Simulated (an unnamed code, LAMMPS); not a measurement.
# hcp Be, bulk modulus

Reference value: 117 GPa (measured, room temperature, no zero-point or thermal correction, sources range from 97.2 to 117; as tabulated in arXiv:2410.04971).

```
level (code)                    value (GPa)  cell (Å³/atom)  difference (%)
------------------------------  -----------  --------------  --------------
Lennard-Jones uff-vdw (LAMMPS)          3.0           13.41             -97
LDA (unnamed code)                            131            7.55           +12.0
PBE (unnamed code)                            123            7.91            +5.1
PBEsol (unnamed code)                         124            7.84            +6.0
r²SCAN (unnamed code)                         124            7.91            +6.0
```

Leaving aside Lennard-Jones uff-vdw, which can be fitted to such values or carry a doubt: The reference is not for a static lattice or low temperature, so close values are not ranked against it.

The measured value isn't corrected to a static lattice, so vibrations enter the comparison. A static lattice is as a rule stiffer than a warm one, by over a tenth in soft solids.  Lennard-Jones uff-vdw: this is a force field's van der Waals term alone, without bonds or charges. Each level is taken at its own relaxed cell. Cutoffs differ between the levels. The unnamed code's density-functional and Hartree–Fock values are scalar-relativistic unless marked +SOC, with PAW data made under PBE.

Differences are worked out from the printed values.

The unnamed code is a first-principles code.
